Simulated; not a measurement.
CaBr2 in space group Pnnm (No. 58; Br on 4g, Ca on 2a), DFT-PBE with PAW potentials, all energies at zero smearing, with the estimated change up to a 700 eV cutoff added, with one set of potentials and settings (totals compare only within such a set). Cell of 6 atoms (4 Br, 2 Ca): -14778.745 eV.

```csv
element,reference phase,E (eV/atom)
Br,"Cmce, 4 atoms in the cell",-2783.1821
Ca,"Fm-3m, 1 atoms in the cell",-1816.8597
```

Formation energy per atom, worked out: (-14778.745 − 4×(-2783.1821) − 2×(-1816.8597))/6 = -2.050 eV/atom (-198 kJ per mol of atoms), at 0 K, without zero-point energy or fitted corrections.

Measured, for comparison: ΔH_f (eV/atom) -2.36 [room temperature; 298 K; as given in Amanda Wang, Ryan Kingsbury, Matthew McDermott et al., Scientific Reports (2021), doi:10.1038/s41598-021-94550-5] against -2.05. The calculation is for a static lattice.

The workflow started from an entry of the Crystallography Open Database (COD). Its standing as an ambient phase is unchecked. The cell was relaxed with PBE under the symmetry of its start; its stability against distortions is not shown here. The references are the lowest solids computed at this level, not always the standard phases.

Potentials: the later of the program's two PAW sets.
